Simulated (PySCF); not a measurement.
# formaldoxime (CH3NO): electronic excitations at several levels of theory

How much do the electronic excitations of formaldoxime (CH3NO) (`C=NO`) depend on the level of theory, and what does each level cost?

The runs use PySCF 2.14.0, with density-fitted response routines of our own; the level of theory stands in each step. All values are computed, except where a source is named. Atoms count from 0, in the outputs and in this text.

**Experimental background.**

NIST CCCBDB Release 22 (SRD 101), experimental dipoles reports, for the gas: dipole moment 0.44 D.

The results are compared with them further down.

## Step 1: The starting structure

6 atoms, charge 0, multiplicity 1; geometry from: PBE0-D3(BJ)/def2-SVP.

Bonds of the start (Å): C0–N1 1.27, N1–O2 1.36, C0–H3 1.09, C0–H4 1.10, O2–H5 0.96.

## Step 2: Excited states and response: PBE0/6-31G*

The job: settings as JSON, then the geometry in Å.

```
{"job": {"kind": "uv", "xc": "PBE0", "basis": "6-31G*"}, "charge": 0, "multiplicity": 1}
C     -0.860381    -0.118278     0.107805
N      0.290824    -0.197896     0.636007
O      1.279150     0.260257    -0.183689
H     -1.704858    -0.468622     0.706081
H     -1.020675     0.282663    -0.903229
H      2.079061     0.145855     0.340755
```

Level: TDDFT PBE0/6-31G*, vertical, gas phase, core orbitals frozen in the response.

Run with:

```sh
$ OMP_NUM_THREADS=1 python probes_run.py task.json out
```

The driver reads the jobs from task.json and runs them one after another.

The log of the run:

```text
coarse grid: 5096 points
cycle   1  E = -169.5949802848  dE =  3.311e-01  |g| = 4.778e-01  |ddm| = 2.334e+00
cycle   2  E = -169.5481306668  dE =  4.685e-02  |g| = 6.961e-01  |ddm| = 7.740e-01
cycle   3  E = -169.6376029759  dE = -8.947e-02  |g| = 9.139e-02  |ddm| = 5.031e-01
cycle   4  E = -169.6393624601  dE = -1.759e-03  |g| = 2.625e-02  |ddm| = 9.461e-02
cycle   5  E = -169.6394915911  dE = -1.291e-04  |g| = 1.391e-02  |ddm| = 2.886e-02
cycle   6  E = -169.6395341219  dE = -4.253e-05  |g| = 3.103e-03  |ddm| = 1.184e-02
cycle   7  E = -169.6395362523  dE = -2.130e-06  |g| = 2.256e-04  |ddm| = 2.656e-03
final grid: 49528 points
cycle   8  E = -169.6124881766  dE = -7.726e-06  |g| = 6.146e-03  |ddm| = 1.076e-02
cycle   9  E = -169.6124788224  dE =  9.354e-06  |g| = 9.357e-03  |ddm| = 1.098e-02
cycle  10  E = -169.6124963607  dE = -1.754e-05  |g| = 8.961e-04  |ddm| = 6.404e-03
cycle  11  E = -169.6124965327  dE = -1.720e-07  |g| = 6.732e-05  |ddm| = 7.046e-04
cycle  12  E = -169.6124965330  dE = -3.209e-10  |g| = 5.508e-05  |ddm| = 9.052e-05
cycle  13  E = -169.6124965337  dE = -6.472e-10  |g| = 2.005e-05  |ddm| = 5.604e-05
converged SCF energy = -169.6124965337

Static polarisability (au): isotropic 21.031, principal 9.603 18.918 34.573

Singlet excitations
state   eV       nm        f      main configurations
  1   5.9977    206.7   0.00358   H-1->L 1.00
  2   7.2646    170.7   0.17695   H->L 0.91
  3   8.1039    153.0   0.00100   H->L+1 0.99
  4   8.6883    142.7   0.03269   H-1->L+1 0.96
  5   9.3670    132.4   0.00043   H->L+2 0.76, H->L+3 0.21
  6   9.8287    126.1   0.00079   H-2->L 0.93
  7  10.0417    123.5   0.00040   H->L+3 0.74, H->L+2 0.20
  8  10.2574    120.9   0.12507   H-1->L+2 0.92
  9  10.5414    117.6   0.09588   H-1->L+3 0.93
 10  11.0729    112.0   0.05744   H-3->L 0.82

Triplet excitations (Tamm-Dancoff, eV): 4.2317 4.9089 7.5758 7.8409
```

Wall time 2.6 s (1 thread of Arm Neoverse N1, shared host); peak memory 0.28 GiB.

Frontier orbitals and where they lie:

| orbital | eV | atoms |
| --- | --- | --- |
| HOMO−3 | -11.72 | O2 48 %, N1 37 %, C0 14 % |
| HOMO−2 | -11.67 | C0 38 %, O2 26 %, H3 18 % |
| HOMO−1 | -7.78 | N1 62 %, O2 21 %, C0 7 % |
| HOMO | -7.42 | O2 45 %, C0 37 %, N1 18 % |
| LUMO | 0.31 | C0 50 %, N1 43 %, O2 6 % |
| LUMO+1 | 2.51 | H5 60 %, O2 24 %, N1 7 % |
| LUMO+2 | 3.80 | H4 40 %, C0 34 %, H3 12 % |

With each of the 10 states as a Gaussian band of 0.4 eV half-width at 1/e, the curve within the window shown has maxima at 207 nm (ε 150), 171 nm (ε 7,200), 143 nm (ε 1,300), 119 nm (ε 8,000) L/(mol cm). Beyond the last state computed it falls off for lack of states. The curve at chosen wavelengths:

(nm, ε (L/mol/cm)): (109, 1379), (114, 4230), (119, 8011), (123, 5208), (128, 740), (133, 154), (138, 776), (143, 1327), (147, 904), (152, 315), (157, 649), (162, 2810), (167, 6122), (171, 7155), (176, 5284), (181, 2440), (186, 768), (191, 201), (195, 106), (200, 119), (205, 143), (210, 137), (215, 104), (219, 71), (224, 38), (229, 17)

Further results of this job:

| property | computed | measured |
| --- | --- | --- |
| dipole moment (D) | 0.06 | 0.44 |
| polarisability (Å³) | 3.12 | – |
| HOMO–LUMO gap (eV) | 7.73 | – |
| −ε(HOMO) (eV) | 7.42 | – |

Measured: gas; NIST CCCBDB Release 22 (SRD 101), experimental dipoles.

## Step 3: Excited states and response: PBE0/def2-SVP

Settings changed since step 2:

```diff
@@ -1,2 +1,2 @@
-{"job": {"kind": "uv", "xc": "PBE0", "basis": "6-31G*"}, "charge": 0, "multiplicity": 1}
+{"job": {"kind": "uv", "xc": "PBE0", "basis": "def2-SVP"}, "charge": 0, "multiplicity": 1}
 C     -0.860381    -0.118278     0.107805
```

With the program's defaults for keys left out, this is: TDDFT PBE0/def2-SVP, vertical, gas phase, core orbitals frozen in the response.

The log of the run:

```text
coarse grid: 5096 points
cycle   1  E = -169.4244695814  dE =  3.102e-01  |g| = 4.775e-01  |ddm| = 2.480e+00
cycle   2  E = -169.3757987883  dE =  4.867e-02  |g| = 6.976e-01  |ddm| = 7.865e-01
cycle   3  E = -169.4657372577  dE = -8.994e-02  |g| = 9.029e-02  |ddm| = 5.202e-01
cycle   4  E = -169.4673993788  dE = -1.662e-03  |g| = 2.745e-02  |ddm| = 9.609e-02
cycle   5  E = -169.4675414955  dE = -1.421e-04  |g| = 1.417e-02  |ddm| = 3.104e-02
cycle   6  E = -169.4675858591  dE = -4.436e-05  |g| = 3.221e-03  |ddm| = 1.236e-02
cycle   7  E = -169.4675881632  dE = -2.304e-06  |g| = 2.315e-04  |ddm| = 2.915e-03
final grid: 49528 points
cycle   8  E = -169.4927881438  dE = -7.965e-06  |g| = 6.539e-03  |ddm| = 1.268e-02
cycle   9  E = -169.4927759950  dE =  1.215e-05  |g| = 1.034e-02  |ddm| = 1.196e-02
cycle  10  E = -169.4927970347  dE = -2.104e-05  |g| = 6.896e-04  |ddm| = 7.220e-03
cycle  11  E = -169.4927971414  dE = -1.068e-07  |g| = 6.093e-05  |ddm| = 6.186e-04
cycle  12  E = -169.4927971422  dE = -7.491e-10  |g| = 2.251e-05  |ddm| = 7.400e-05
converged SCF energy = -169.4927971422

Static polarisability (au): isotropic 21.667, principal 11.184 18.892 34.926

Singlet excitations
state   eV       nm        f      main configurations
  1   5.8639    211.4   0.00284   H-1->L 1.00
  2   7.1829    172.6   0.17734   H->L 0.90
  3   7.8311    158.3   0.00076   H->L+1 0.99
  4   8.2787    149.8   0.03393   H-1->L+1 0.96
  5   8.9601    138.4   0.00029   H->L+2 0.88, H->L+3 0.10
  6   9.4754    130.8   0.00363   H->L+3 0.79, H->L+2 0.10
  7   9.5453    129.9   0.06733   H-1->L+2 0.96
  8   9.6495    128.5   0.00015   H-2->L 0.91
  9  10.0903    122.9   0.16317   H-1->L+3 0.94
 10  11.0017    112.7   0.08080   H-3->L 0.79, H-1->L+4 0.12

Triplet excitations (Tamm-Dancoff, eV): 4.2089 4.7659 7.3939 7.6358
```

Wall time 2.9 s (1 thread of Arm Neoverse N1, shared host); peak memory 0.3 GiB.

Key values: HOMO -7.59 eV, LUMO 0.08 eV; lowest singlet 5.86 eV.

## Step 4: Excited states and response: PBE0/def2-TZVP

Settings changed since step 3:

```diff
@@ -1,2 +1,2 @@
-{"job": {"kind": "uv", "xc": "PBE0", "basis": "def2-SVP"}, "charge": 0, "multiplicity": 1}
+{"job": {"kind": "uv", "xc": "PBE0", "basis": "def2-TZVP"}, "charge": 0, "multiplicity": 1}
 C     -0.860381    -0.118278     0.107805
```

With the program's defaults for keys left out, this is: TDDFT PBE0/def2-TZVP, vertical, gas phase, core orbitals frozen in the response.

The log of the run:

```text
coarse grid: 5096 points
cycle   1  E = -169.6539952332  dE =  3.220e-01  |g| = 4.958e-01  |ddm| = 1.773e+00
cycle   2  E = -169.5985021793  dE =  5.549e-02  |g| = 7.509e-01  |ddm| = 6.387e-01
cycle   3  E = -169.6955089552  dE = -9.701e-02  |g| = 9.979e-02  |ddm| = 4.070e-01
cycle   4  E = -169.6973868832  dE = -1.878e-03  |g| = 3.077e-02  |ddm| = 7.547e-02
cycle   5  E = -169.6975604644  dE = -1.736e-04  |g| = 1.550e-02  |ddm| = 2.462e-02
cycle   6  E = -169.6976095778  dE = -4.911e-05  |g| = 4.086e-03  |ddm| = 1.030e-02
cycle   7  E = -169.6976130468  dE = -3.469e-06  |g| = 4.120e-04  |ddm| = 2.732e-03
final grid: 49528 points
cycle   8  E = -169.6924371555  dE = -2.106e-05  |g| = 6.697e-03  |ddm| = 1.912e-02
cycle   9  E = -169.6924254031  dE =  1.175e-05  |g| = 1.047e-02  |ddm| = 9.093e-03
cycle  10  E = -169.6924454246  dE = -2.002e-05  |g| = 1.013e-03  |ddm| = 5.416e-03
cycle  11  E = -169.6924456166  dE = -1.920e-07  |g| = 1.674e-04  |ddm| = 6.382e-04
cycle  12  E = -169.6924456217  dE = -5.089e-09  |g| = 7.858e-05  |ddm| = 1.408e-04
cycle  13  E = -169.6924456229  dE = -1.194e-09  |g| = 3.194e-05  |ddm| = 6.047e-05
cycle  14  E = -169.6924456231  dE = -2.152e-10  |g| = 2.201e-06  |ddm| = 1.667e-05
converged SCF energy = -169.6924456231

Static polarisability (au): isotropic 25.620, principal 16.184 22.718 37.957

Singlet excitations
state   eV       nm        f      main configurations
  1   5.8305    212.6   0.00120   H-1->L 0.99
  2   6.9254    179.0   0.18261   H->L 0.92
  3   7.3909    167.8   0.00103   H->L+1 0.99
  4   7.8500    157.9   0.02443   H-1->L+1 0.98
  5   8.6595    143.2   0.00391   H->L+2 0.88, H->L+3 0.09
  6   9.1323    135.8   0.00284   H->L+3 0.83, H->L+2 0.10
  7   9.2581    133.9   0.05257   H-1->L+2 0.97
  8   9.5247    130.2   0.00047   H-2->L 0.97
  9   9.7843    126.7   0.13935   H-1->L+3 0.92
 10  10.0344    123.6   0.01802   H->L+4 0.95

Triplet excitations (Tamm-Dancoff, eV): 4.1736 4.8086 7.0379 7.3465
```

Run time: 6.2 s. Hardware: 1 thread of Arm Neoverse N1, shared host; peak memory 0.4 GiB.

This run: HOMO -7.75 eV, LUMO -0.22 eV; lowest singlet 5.83 eV.

## Step 5: Ultraviolet spectrum: PBE0/aug-cc-pVDZ

Settings changed since step 4:

```diff
@@ -1,2 +1,2 @@
-{"job": {"kind": "uv", "xc": "PBE0", "basis": "def2-TZVP"}, "charge": 0, "multiplicity": 1}
+{"job": {"kind": "uv", "xc": "PBE0", "basis": "aug-cc-pVDZ"}, "charge": 0, "multiplicity": 1}
 C     -0.860381    -0.118278     0.107805
```

Method: TDDFT PBE0/aug-cc-pVDZ, vertical, gas phase, core orbitals frozen in the response.

The log of the run:

```text
coarse grid: 5096 points
cycle   1  E = -169.6083162266  dE =  3.321e-01  |g| = 4.538e-01  |ddm| = 4.861e+00
cycle   2  E = -169.5556202344  dE =  5.270e-02  |g| = 7.012e-01  |ddm| = 1.330e+00
cycle   3  E = -169.6463049294  dE = -9.068e-02  |g| = 8.821e-02  |ddm| = 8.033e-01
cycle   4  E = -169.6478567105  dE = -1.552e-03  |g| = 2.779e-02  |ddm| = 1.512e-01
cycle   5  E = -169.6480087385  dE = -1.520e-04  |g| = 1.352e-02  |ddm| = 5.495e-02
cycle   6  E = -169.6480480084  dE = -3.927e-05  |g| = 3.614e-03  |ddm| = 1.959e-02
cycle   7  E = -169.6480509303  dE = -2.922e-06  |g| = 3.154e-04  |ddm| = 5.078e-03
final grid: 49528 points
cycle   8  E = -169.6517151276  dE = -1.031e-05  |g| = 6.223e-03  |ddm| = 4.711e-02
cycle   9  E = -169.6517044669  dE =  1.066e-05  |g| = 9.750e-03  |ddm| = 2.034e-02
cycle  10  E = -169.6517234181  dE = -1.895e-05  |g| = 1.025e-03  |ddm| = 1.147e-02
cycle  11  E = -169.6517236443  dE = -2.263e-07  |g| = 8.936e-05  |ddm| = 1.668e-03
cycle  12  E = -169.6517236448  dE = -4.866e-10  |g| = 7.704e-05  |ddm| = 2.090e-04
cycle  13  E = -169.6517236461  dE = -1.313e-09  |g| = 2.341e-05  |ddm| = 1.206e-04
cycle  14  E = -169.6517236463  dE = -1.199e-10  |g| = 1.342e-06  |ddm| = 3.081e-05
converged SCF energy = -169.6517236463

Static polarisability (au): isotropic 28.673, principal 19.912 25.815 40.290

Singlet excitations
state   eV       nm        f      main configurations
  1   5.8021    213.7   0.00056   H-1->L 0.98
  2   6.5510    189.3   0.00009   H->L+1 0.96
  3   6.7183    184.5   0.17477   H->L 0.92
  4   6.9645    178.0   0.00539   H-1->L+1 0.95
  5   7.1875    172.5   0.01659   H->L+2 0.96
  6   7.6240    162.6   0.02915   H-1->L+2 0.94
  7   7.7094    160.8   0.00487   H->L+3 0.97
  8   8.0816    153.4   0.07349   H-1->L+3 0.97
  9   8.3695    148.1   0.00647   H->L+4 0.90
 10   8.7645    141.5   0.02101   H-1->L+4 0.56, H->L+5 0.36

Triplet excitations (Tamm-Dancoff, eV): 4.1774 4.8047 6.3661 6.7003
```

Run time: 5.3 s. Hardware: 1 thread of Arm Neoverse N1, shared host; peak memory 0.4 GiB.

This run: HOMO -7.81 eV, LUMO -0.40 eV; lowest singlet 5.80 eV.

## Step 6: Excited states and response: PBE0/aug-cc-pVTZ

Settings changed since step 5:

```diff
@@ -1,2 +1,2 @@
-{"job": {"kind": "uv", "xc": "PBE0", "basis": "aug-cc-pVDZ"}, "charge": 0, "multiplicity": 1}
+{"job": {"kind": "uv", "xc": "PBE0", "basis": "aug-cc-pVTZ"}, "charge": 0, "multiplicity": 1}
 C     -0.860381    -0.118278     0.107805
```

With the program's defaults for keys left out, this is: TDDFT PBE0/aug-cc-pVTZ, vertical, gas phase, core orbitals frozen in the response.

The log of the run:

```text
coarse grid: 5096 points
cycle   1  E = -169.6542182322  dE =  3.194e-01  |g| = 4.940e-01  |ddm| = 4.769e+00
cycle   2  E = -169.5953480554  dE =  5.887e-02  |g| = 7.629e-01  |ddm| = 1.362e+00
cycle   3  E = -169.6951853700  dE = -9.984e-02  |g| = 9.984e-02  |ddm| = 8.355e-01
cycle   4  E = -169.6970215559  dE = -1.836e-03  |g| = 3.129e-02  |ddm| = 1.590e-01
cycle   5  E = -169.6972003791  dE = -1.788e-04  |g| = 1.567e-02  |ddm| = 5.759e-02
cycle   6  E = -169.6972502632  dE = -4.988e-05  |g| = 4.255e-03  |ddm| = 2.112e-02
cycle   7  E = -169.6972540038  dE = -3.741e-06  |g| = 4.519e-04  |ddm| = 5.373e-03
final grid: 49528 points
cycle   8  E = -169.6905441676  dE = -3.156e-05  |g| = 7.018e-03  |ddm| = 1.534e-01
cycle   9  E = -169.6905309728  dE =  1.319e-05  |g| = 1.107e-02  |ddm| = 2.089e-02
cycle  10  E = -169.6905531273  dE = -2.215e-05  |g| = 1.073e-03  |ddm| = 1.217e-02
cycle  11  E = -169.6905533418  dE = -2.145e-07  |g| = 1.819e-04  |ddm| = 1.657e-03
cycle  12  E = -169.6905533482  dE = -6.448e-09  |g| = 7.326e-05  |ddm| = 3.153e-04
cycle  13  E = -169.6905533492  dE = -9.205e-10  |g| = 3.843e-05  |ddm| = 1.240e-04
cycle  14  E = -169.6905533495  dE = -3.090e-10  |g| = 2.257e-06  |ddm| = 4.268e-05
converged SCF energy = -169.6905533495

Static polarisability (au): isotropic 29.002, principal 20.341 26.162 40.503

Singlet excitations
state   eV       nm        f      main configurations
  1   5.7755    214.7   0.00052   H-1->L 0.98
  2   6.5608    189.0   0.00004   H->L+1 0.95
  3   6.7063    184.9   0.17410   H->L 0.92
  4   6.9600    178.1   0.00460   H-1->L+1 0.94
  5   7.1737    172.8   0.01608   H->L+2 0.95
  6   7.5962    163.2   0.02627   H-1->L+2 0.93
  7   7.6551    162.0   0.00481   H->L+3 0.97
  8   8.0059    154.9   0.06596   H-1->L+3 0.96
  9   8.3023    149.3   0.00634   H->L+4 0.88
 10   8.5301    145.3   0.01001   H->L+5 0.80, H-1->L+4 0.12

Triplet excitations (Tamm-Dancoff, eV): 4.1630 4.7882 6.3834 6.7044
```

Run time: 15 s. Hardware: 1 thread of Arm Neoverse N1, shared host; peak memory 0.67 GiB.

This run: HOMO -7.82 eV, LUMO -0.41 eV; lowest singlet 5.78 eV.

## Step 7: Ultraviolet spectrum: PBE0/def2-TZVPD

Settings changed since step 6:

```diff
@@ -1,2 +1,2 @@
-{"job": {"kind": "uv", "xc": "PBE0", "basis": "aug-cc-pVTZ"}, "charge": 0, "multiplicity": 1}
+{"job": {"kind": "uv", "xc": "PBE0", "basis": "def2-TZVPD"}, "charge": 0, "multiplicity": 1}
 C     -0.860381    -0.118278     0.107805
```

Level: TDDFT PBE0/def2-TZVPD, vertical, gas phase, core orbitals frozen in the response.

The log of the run:

```text
coarse grid: 5096 points
cycle   1  E = -169.6558994535  dE =  3.211e-01  |g| = 4.950e-01  |ddm| = 1.808e+00
cycle   2  E = -169.5955970680  dE =  6.030e-02  |g| = 7.662e-01  |ddm| = 7.423e-01
cycle   3  E = -169.6973523477  dE = -1.018e-01  |g| = 1.002e-01  |ddm| = 4.087e-01
cycle   4  E = -169.6992206609  dE = -1.868e-03  |g| = 3.198e-02  |ddm| = 7.838e-02
cycle   5  E = -169.6994086859  dE = -1.880e-04  |g| = 1.597e-02  |ddm| = 2.708e-02
cycle   6  E = -169.6994609926  dE = -5.231e-05  |g| = 4.169e-03  |ddm| = 1.371e-02
cycle   7  E = -169.6994646155  dE = -3.623e-06  |g| = 4.271e-04  |ddm| = 3.839e-03
final grid: 49528 points
cycle   8  E = -169.6942835431  dE = -2.154e-05  |g| = 6.762e-03  |ddm| = 4.933e-02
cycle   9  E = -169.6942711858  dE =  1.236e-05  |g| = 1.067e-02  |ddm| = 1.080e-02
cycle  10  E = -169.6942919547  dE = -2.077e-05  |g| = 1.046e-03  |ddm| = 6.185e-03
cycle  11  E = -169.6942921609  dE = -2.062e-07  |g| = 1.703e-04  |ddm| = 7.405e-04
cycle  12  E = -169.6942921665  dE = -5.607e-09  |g| = 7.100e-05  |ddm| = 1.455e-04
cycle  13  E = -169.6942921674  dE = -9.037e-10  |g| = 3.473e-05  |ddm| = 7.319e-05
cycle  14  E = -169.6942921676  dE = -2.558e-10  |g| = 2.258e-06  |ddm| = 2.168e-05
converged SCF energy = -169.6942921676

Static polarisability (au): isotropic 28.819, principal 20.168 25.986 40.303

Singlet excitations
state   eV       nm        f      main configurations
  1   5.8002    213.8   0.00057   H-1->L 0.99
  2   6.8041    182.2   0.15224   H->L 0.78, H->L+1 0.15
  3   6.8065    182.2   0.02877   H->L+1 0.82, H->L 0.14
  4   7.2205    171.7   0.01308   H-1->L+1 0.97
  5   7.5738    163.7   0.02181   H->L+2 0.97
  6   8.0364    154.3   0.03415   H-1->L+2 0.95
  7   8.4308    147.1   0.01078   H->L+3 0.96
  8   8.7259    142.1   0.00220   H->L+5 0.87
  9   8.8168    140.6   0.12017   H-1->L+3 0.95
 10   8.9573    138.4   0.00941   H->L+4 0.84, H-1->L+5 0.12

Triplet excitations (Tamm-Dancoff, eV): 4.1687 4.7962 6.5707 6.8914
```

Wall time 8.5 s (1 thread of Arm Neoverse N1, shared host); peak memory 0.48 GiB.

In short: HOMO -7.82 eV, LUMO -0.34 eV; lowest singlet 5.80 eV.

## Step 8: Excited states and response: PBE0/6-31+G*

Settings changed since step 7:

```diff
@@ -1,2 +1,2 @@
-{"job": {"kind": "uv", "xc": "PBE0", "basis": "def2-TZVPD"}, "charge": 0, "multiplicity": 1}
+{"job": {"kind": "uv", "xc": "PBE0", "basis": "6-31+G*"}, "charge": 0, "multiplicity": 1}
 C     -0.860381    -0.118278     0.107805
```

With the program's defaults for keys left out, this is: TDDFT PBE0/6-31+G*, vertical, gas phase, core orbitals frozen in the response.

The log of the run:

```text
coarse grid: 5096 points
cycle   1  E = -169.6119031333  dE =  3.319e-01  |g| = 4.419e-01  |ddm| = 2.274e+00
cycle   2  E = -169.5659861382  dE =  4.592e-02  |g| = 6.692e-01  |ddm| = 8.756e-01
cycle   3  E = -169.6490859403  dE = -8.310e-02  |g| = 8.609e-02  |ddm| = 5.398e-01
cycle   4  E = -169.6505633959  dE = -1.477e-03  |g| = 2.714e-02  |ddm| = 8.860e-02
cycle   5  E = -169.6507109007  dE = -1.475e-04  |g| = 1.287e-02  |ddm| = 2.987e-02
cycle   6  E = -169.6507466822  dE = -3.578e-05  |g| = 3.441e-03  |ddm| = 1.169e-02
cycle   7  E = -169.6507493744  dE = -2.692e-06  |g| = 2.527e-04  |ddm| = 3.125e-03
final grid: 49528 points
cycle   8  E = -169.6236882255  dE = -7.566e-06  |g| = 6.261e-03  |ddm| = 1.245e-02
cycle   9  E = -169.6236773684  dE =  1.086e-05  |g| = 9.821e-03  |ddm| = 1.135e-02
cycle  10  E = -169.6236967380  dE = -1.937e-05  |g| = 9.738e-04  |ddm| = 6.848e-03
cycle  11  E = -169.6236969466  dE = -2.086e-07  |g| = 7.091e-05  |ddm| = 8.298e-04
cycle  12  E = -169.6236969469  dE = -3.338e-10  |g| = 5.996e-05  |ddm| = 1.141e-04
cycle  13  E = -169.6236969477  dE = -7.648e-10  |g| = 2.193e-05  |ddm| = 6.250e-05
converged SCF energy = -169.6236969477

Static polarisability (au): isotropic 25.657, principal 16.435 23.017 37.517

Singlet excitations
state   eV       nm        f      main configurations
  1   5.8756    211.0   0.00109   H-1->L 0.99
  2   6.7852    182.7   0.18507   H->L 0.93
  3   7.0123    176.8   0.00252   H->L+1 0.94
  4   7.4773    165.8   0.01193   H-1->L+1 0.93
  5   7.7011    161.0   0.01976   H->L+2 0.91
  6   8.2115    151.0   0.03192   H-1->L+2 0.78, H->L+3 0.13
  7   8.2145    150.9   0.01094   H->L+3 0.84, H-1->L+2 0.12
  8   8.5244    145.4   0.00627   H->L+4 0.91
  9   8.6748    142.9   0.09643   H-1->L+3 0.92
 10   9.0031    137.7   0.01727   H-1->L+4 0.57, H->L+5 0.33

Triplet excitations (Tamm-Dancoff, eV): 4.1801 4.8662 6.7708 7.0895
```

Run time: 3.4 s. Hardware: 1 thread of Arm Neoverse N1, shared host; peak memory 0.35 GiB.

In short: HOMO -7.79 eV, LUMO -0.34 eV; lowest singlet 5.88 eV.

## Step 9: Comparing the runs: electronic excitations

Excitations and ground-state properties, with basis size and wall time:

| run | lowest singlet (eV) | brightest (eV) | f | gap (eV) | α (Å³) | μ (D) | functions | time |
| --- | --- | --- | --- | --- | --- | --- | --- | --- |
| PBE0/6-31G* | 6.00 | 7.26 | 0.177 | 7.73 | 3.12 | 0.06 | 48 | 2.6 s |
| PBE0/def2-SVP | 5.86 | 7.18 | 0.177 | 7.66 | 3.21 | 0.10 | 57 | 2.9 s |
| PBE0/def2-TZVP | 5.83 | 6.93 | 0.183 | 7.53 | 3.80 | 0.12 | 111 | 6.2 s |
| PBE0/aug-cc-pVDZ | 5.80 | 6.72 | 0.175 | 7.41 | 4.25 | 0.21 | 96 | 5.3 s |
| PBE0/aug-cc-pVTZ | 5.78 | 6.71 | 0.174 | 7.41 | 4.30 | 0.21 | 207 | 15 s |
| PBE0/def2-TZVPD | 5.80 | 6.80 | 0.152 | 7.48 | 4.27 | 0.21 | 141 | 8.5 s |
| PBE0/6-31+G* | 5.88 | 6.79 | 0.185 | 7.45 | 3.80 | 0.13 | 60 | 3.4 s |

Measured dipole: 0.44 D (gas; NIST CCCBDB Release 22 (SRD 101), experimental dipoles).

## Step 10: Results

| quantity | value |
| --- | --- |
| lowest singlet (PBE0/6-31G*) | 6.00 eV (207 nm), f = 0.004 |
| brightest single state of those computed | state 2, 7.26 eV, f = 0.177 |
| lowest triplet | 4.23 eV |
| range of the lowest singlet | 5.78 to 6.00 eV |

Single values in the summary come from the first run of each kind that ended normally (PBE0/6-31G*), which need not be the best level. The first singlet state (HOMO−1→LUMO 1.00) lies at 6.00 eV and is weak; of the 10 states computed, the strongest absorption comes from state 2 at 7.26 eV. The lowest triplet lies 1.77 eV below the lowest singlet (triplets in Tamm-Dancoff, singlets in full TDDFT). The basis of PBE0/6-31G* has no diffuse functions, so Rydberg states are missing and the high states are unreliable. The dipole moment, 0.06 D, compares with 0.44 D measured. The lowest singlet runs from 5.78 eV (PBE0/aug-cc-pVTZ) to 6.00 eV (PBE0/6-31G*), while the orbital gap spans 7.41 to 7.73 eV. The lowest state need not be the same one in every run. For the measured dipole, PBE0/aug-cc-pVDZ misses least (0.23 D, 5.3 s) and PBE0/6-31G* most (0.38 D, 2.6 s). One molecule ranks no method: errors cancel, and vibration and temperature are missing from all runs.
